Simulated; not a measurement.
# NH₃ (triplet): wave-function methods side by side at distance H1–H2 along a hydrogen transfer = 0.820 Å, 6-31G, part 2 of 2

Gaussian basis; 6-31G, core rule «outside noble gas», up to 1 orbitals frozen. The steps go on from the part before.

**14. CASSCF and MRCISD+Q, 8 electrons in 7 orbitals**

in.yaml

```yaml
crystal:
  periodic: [false, false, false]
  atoms:
    - {symbol: H, position_ang: [-2.101907, 0.059434, 0.000000]}
    - {symbol: H, position_ang: [-1.281907, 0.059434, 0.000000]}
    - {symbol: N, position_ang: [0.209093, 0.059434, 0.000000]}
    - {symbol: H, position_ang: [0.478175, -0.944792, 0.000000]}
basis:
  gaussian: {orbitals: 6-31G}
magnetization: {spin_polarized: false, initial_magnetization: 2}
correlation: {method: fic_mrcisd_q, electrons: outside_noble_gas, active_space: {window: {electrons: 8, orbitals: 7}, shells: [{species: H, l: s, shell: 1}, {species: "N", l: s, shell: 2}, {species: "N", l: p, shell: 2}]}}
```

Command:

```
> dft run in.yaml --threads 1 --pin off --events-out ev --progress --plain --max-ram 2393MiB
```

The log of the run, cut to the lines that bear on the results:

```text
Functional definition: HF
  name "HF"
  cite "Fock, Z. Phys. 61, 126 (1930) doi:10.1007/BF01340294"
  parent pbe
[...]
336 factors; integrals over basis functions are off by at most 4.7e-8 eV
[...]
mean field -1524.65001395 eV, -56.0298545677 hartree, gradient 8.4e-6 eV, S^2 2.000000; 0 other end points of the search recorded, 0 dependent functions left out
reference -1524.65001395 eV, -56.0298545677 hartree; 6, 4 occupied and 9, 11 virtual orbitals, 336 factors
state -1526.07828389 eV, -56.0823425200 hartree
contracted CI cycle   1: correlation 0.00000000 eV, 0.0000000000 hartree, residual 1.01e1 eV
contracted CI cycle   2: correlation -1.36911032 eV, -0.0503138761 hartree, residual 2.19e0 eV
contracted CI cycle   3: correlation -1.43508516 eV, -0.0527384069 hartree, residual 4.33e-1 eV
contracted CI cycle   4: correlation -1.43790209 eV, -0.0528419273 hartree, residual 1.03e-1 eV
contracted CI cycle   5: correlation -1.43804674 eV, -0.0528472428 hartree, residual 2.23e-2 eV
contracted CI cycle   6: correlation -1.43805428 eV, -0.0528475199 hartree, residual 4.63e-3 eV
contracted CI cycle   7: correlation -1.43805458 eV, -0.0528475310 hartree, residual 9.54e-4 eV
state -1526.07828389 eV, -56.0823425200 hartree; corrected -1527.54791543 eV, -56.1363504829 hartree
Total energy: -1527.54791543 eV, -56.1363504829 hartree
Checks for a lower state left out: starts, orbital_swaps
```

Wall time 1.5 s (1 thread of Intel Xeon Platinum 8259CL at 2.50GHz, shared host).

From the report: 600 determinants; active occupations 2.00, 1.97, 1.97, 1.00, 1.00, 0.03, 0.03.

**15. CASSCF and NEVPT2, 8 electrons in 7 orbitals**

in.yaml

```yaml
crystal:
  periodic: [false, false, false]
  atoms:
    - {symbol: H, position_ang: [-2.101907, 0.059434, 0.000000]}
    - {symbol: H, position_ang: [-1.281907, 0.059434, 0.000000]}
    - {symbol: N, position_ang: [0.209093, 0.059434, 0.000000]}
    - {symbol: H, position_ang: [0.478175, -0.944792, 0.000000]}
basis:
  gaussian: {orbitals: 6-31G}
magnetization: {spin_polarized: false, initial_magnetization: 2}
correlation: {method: sc_nevpt2, electrons: outside_noble_gas, active_space: {window: {electrons: 8, orbitals: 7}, shells: [{species: H, l: s, shell: 1}, {species: "N", l: s, shell: 2}, {species: "N", l: p, shell: 2}]}}
```

The command is unchanged.

The log of the run:

```text
Functional definition: HF
  name "HF"
  cite "Fock, Z. Phys. 61, 126 (1930) doi:10.1007/BF01340294"
  parent pbe
  exchange = exact_x
  correlation = 0
336 factors; integrals over basis functions are off by at most 4.7e-8 eV
mean field evaluation 1: about -1523.7730 eV, gradient 1.0e1 eV
mean field evaluation 2: about -1523.7721 eV, gradient 1.0e1 eV
mean field evaluation 4: about -1524.6272 eV, gradient 1.6e0 eV
mean field evaluation 8: about -1524.6500 eV, gradient 1.1e-3 eV
mean field -1524.65001395 eV, -56.0298545677 hartree, gradient 8.4e-6 eV, S^2 2.000000; 0 other end points of the search recorded, 0 dependent functions left out
reference -1524.65001395 eV, -56.0298545677 hartree; 6, 4 occupied and 9, 11 virtual orbitals, 336 factors
state -1526.07828389 eV, -56.0823425200 hartree
state -1526.07828389 eV, -56.0823425200 hartree; corrected -1527.21120671 eV, -56.1239766657 hartree
Total energy: -1527.21120671 eV, -56.1239766657 hartree
Checks for a lower state left out: starts, orbital_swaps
```

Run time: 0.87 s. Hardware: 1 thread of Intel Xeon Platinum 8259CL at 2.50GHz, shared host.

From the report: 600 determinants; active occupations 2.00, 1.97, 1.97, 1.00, 1.00, 0.03, 0.03.

**16. Full CI**

in.yaml, as its differences from that of step 15:

```diff
@@ -10,2 +10,2 @@
 magnetization: {spin_polarized: false, initial_magnetization: 2}
-correlation: {method: sc_nevpt2, electrons: outside_noble_gas, active_space: {window: {electrons: 8, orbitals: 7}, shells: [{species: H, l: s, shell: 1}, {species: "N", l: s, shell: 2}, {species: "N", l: p, shell: 2}]}}
+correlation: {method: fci, electrons: outside_noble_gas}
```

Same command.

The log of the run:

```text
Functional definition: HF
  name "HF"
  cite "Fock, Z. Phys. 61, 126 (1930) doi:10.1007/BF01340294"
  parent pbe
  exchange = exact_x
  correlation = 0
336 factors; integrals over basis functions are off by at most 4.7e-8 eV
mean field evaluation 1: about -1523.7730 eV, gradient 1.0e1 eV
mean field evaluation 2: about -1523.7721 eV, gradient 1.0e1 eV
mean field evaluation 4: about -1524.6272 eV, gradient 1.6e0 eV
mean field evaluation 8: about -1524.6500 eV, gradient 1.1e-3 eV
mean field -1524.65001395 eV, -56.0298545677 hartree, gradient 8.4e-6 eV, S^2 2.000000; 0 other end points of the search recorded, 0 dependent functions left out
mean field evaluation 16: about -1524.8164 eV, gradient 1.2e0 eV
1 core orbitals not correlated: weight in the atoms' cores, before any rotation towards them, 1.000 or more for the frozen orbitals, at most 0.000 for the correlated occupied ones
reference -1524.65001395 eV, -56.0298545677 hartree; 5, 3 occupied and 9, 11 virtual orbitals, 336 factors
state -1527.56319233 eV, -56.1369118987 hartree
Total energy: -1527.56319233 eV, -56.1369118987 hartree
```

It took 2.6 s on 1 thread of Intel Xeon Platinum 8259CL at 2.50GHz, shared host.

From the report: 493,680 determinants, symmetry A''.

**17. Natural occupations**

Natural occupations of the FCI state about the gap (report; correlated orbitals 1 to 10): 1.983, 1.965, 1.964, 0.997, 0.994, 0.034, 0.031, 0.012, 0.007, 0.005. The count of effectively unpaired electrons, Σ n²(2 − n)², is 2.02; a single determinant of this spin has 2.

**18. All levels against the top one**

The yardstick is full CI for this spin, exact in this basis with these frozen cores. Rows without a time come out of other runs: HF, MP2 and CCSD of CCSD(T), CCSDT of CCSDT(Q), CASSCF and MRCISD of the multireference runs.

Differences are taken before rounding.

| method | energy from the lowest RHF (meV) | from FCI (meV) | time |
| --- | --- | --- | --- |
| RHF | 0.0 | +2913.2 |  |
| UHF | -191.0 | +2722.2 |  |
| RMP2 | -2261.1 | +652.1 |  |
| UMP2 | -2309.6 | +603.5 |  |
| CISD | -2777.0 | +136.2 | 0.45 s |
| RCCSD | -2877.9 | +35.3 |  |
| UCCSD | -2879.7 | +33.5 |  |
| RCCSD(T) | -2903.6 | +9.6 | 0.54 s |
| UCCSD(T) | -2904.2 | +8.9 | 0.33 s |
| BCCD(T) | -2903.0 | +10.2 | 0.45 s |
| RCCSDT | -2909.7 | +3.5 |  |
| UCCSDT | -2910.6 | +2.6 |  |
| CISDTQ | -2911.0 | +2.2 | 1.2 s |
| RCCSDT(Q) | -2912.8 | +0.4 | 2.2 s |
| UCCSDT(Q) | -2913.7 | -0.5 | 1.9 s |
| RCCSDTQ | -2913.2 | 0.0 | 17 s |
| UCCSDTQ | -2914.1 | -0.9 | 18 s |
| CASSCF pair | -663.4 | +2249.8 |  |
| NEVPT2 pair | -2369.1 | +544.1 | 0.18 s |
| MRCISD pair | -2817.6 | +95.6 |  |
| MRCISD+Q pair | -2915.5 | -2.3 | 0.54 s |
| CASSCF valence | -1428.3 | +1484.9 |  |
| NEVPT2 valence | -2561.2 | +352.0 | 0.87 s |
| MRCISD valence | -2866.3 | +46.9 |  |
| MRCISD+Q valence | -2897.9 | +15.3 | 1.5 s |
| FCI | -2913.2 | 0 | 2.6 s |

Among the levels timed on like hardware and quicker than the yardstick, those that no quicker one beats, quickest first: NEVPT2 pair (0.18 s, +544.1 meV); UCCSD(T) (0.33 s, +8.9 meV); MRCISD+Q pair (0.54 s, -2.3 meV); CISDTQ (1.2 s, +2.2 meV); UCCSDT(Q) (1.9 s, -0.5 meV); RCCSDT(Q) (2.2 s, +0.4 meV). Runs this short are mostly start-up, so their order is noise.

**19. Summary of results**

This closing draws on all 2 parts.

| quantity | value |
| --- | --- |
| FCI below the RHF energy | -2.9132 eV |
| RMP2 from FCI | +652.1 meV |
| UMP2 from FCI | +603.5 meV |
| RCCSD from FCI | +35.3 meV |
| RCCSD(T) from FCI | +9.6 meV |
| UCCSD(T) from FCI | +8.9 meV |
| RCCSDT(Q) from FCI | +0.4 meV |
| UCCSDT(Q) from FCI | -0.5 meV |
| NEVPT2 pair from FCI | +544.1 meV |
| MRCISD+Q pair from FCI | -2.3 meV |
| NEVPT2 valence from FCI | +352.0 meV |
| levels within 1 kcal/mol (43 meV) | RCCSD, UCCSD, RCCSD(T), UCCSD(T), BCCD(T), RCCSDT, UCCSDT, CISDTQ, RCCSDT(Q), UCCSDT(Q), RCCSDTQ, UCCSDTQ, MRCISD+Q pair, MRCISD+Q valence |
| T1 diagnostic | 0.028 |
| effectively unpaired electrons | 2.02 |

RCCSD(T) misses by +9.6 meV, 0.3 % of the correlation energy. MRCISD+Q pair falls below full CI: the +Q correction isn't variational, and the cores differ from full CI's. One determinant dominates. Of the multireference levels listed MRCISD+Q pair comes nearest in total energy (-2.3 meV), which doesn't show that its space is the better one. These misses are within one basis, not against nature; the frozen cores of restricted and unrestricted runs differ, which can shift their rows.
